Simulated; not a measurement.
PbCl2 (Pnma, No. 62), treated with PBE-D3(BJ) (PAW).

Settings: plane-wave cutoff 500 eV, 6×10×6 k mesh (along the axes of the cell as run), Fermi–Dirac smearing 0.05 eV, scalar-relativistic PAW data made under PBE.

Computed at the level's own relaxed cell.

**Question.** Predict the equilibrium volume per atom and band gap.

**Answer.** 
* **equilibrium volume per atom**: 26.22 Å³/atom
* **band gap**: 3.84 eV (on the SCF k mesh)

Measured, for comparison: band gap 4.86 eV (temperature not stated, not corrected to a static lattice; as tabulated in Jishi et al. (2016), arXiv:1606.03425).

Spin–orbit coupling is not included; with these elements it can move the gap by several tenths of an eV or more.

The computed numbers hold no vibrational or temperature effects.

It cost about 12 core-minutes (a rough figure) of CPU time.
